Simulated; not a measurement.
InCuS2:
```cif
data_Cu4In4S8
_chemical_formula_sum 'Cu4 In4 S8'
_space_group_name_H-M_alt 'I-42d'
_space_group_IT_number 122
_space_group_name_Hall 'I -4 2bw'
_cell_length_a 5.42746
_cell_length_b 5.42746
_cell_length_c 10.92487
_cell_angle_alpha 90.000
_cell_angle_beta 90.000
_cell_angle_gamma 90.000
loop_
_atom_site_label
_atom_site_type_symbol
_atom_site_symmetry_multiplicity
_atom_site_Wyckoff_symbol
_atom_site_fract_x
_atom_site_fract_y
_atom_site_fract_z
_atom_site_occupancy
Cu1 Cu 4 a 0.00000 0.00000 0.00000 1
In1 In 4 b 0.00000 0.00000 0.50000 1
S1 S 8 d 0.21558 0.25000 0.12500 1
```
(The calculation used a cell of 8 atoms; values per cell refer to that cell.)

Relaxed with LDA.

Decompose the optical modes at the zone centre into irreducible representations, and say which are infrared and Raman allowed.

Point group -42m: Γ_opt = A1 + 2A2 + 3B1 + 3B2 + 6E. Infrared: B2, E. Raman: A1, B1, B2, E.

Assign frequencies (DFPT, DFT-LDA with PAW potentials).

E 75, B2 84, E 90, B1 97, E 153, B1 167, B2 260, E 267, A1 297, A2 300, E 309, E 314, A2 319, B2 326, B1 331 cm⁻¹.

Subscripts of B labels follow the axes of the standard setting.

The cell was relaxed with LDA under the symmetry of its start. No spin polarisation was allowed. The measured gap is 1.55 eV (direct or pseudo-direct at Γ; temperature not stated; as given in Arghya Ghosh, Subrata Jana, Dimple Rani et al., Physical review. B. (2024), arXiv:2401.16805), which this level misses. As this level gives no gap, phonon frequencies hold no LO–TO term and depend on the k-mesh and smearing (Fermi–Dirac, 0.1 eV here).

Potentials: the later of the program's two PAW sets.
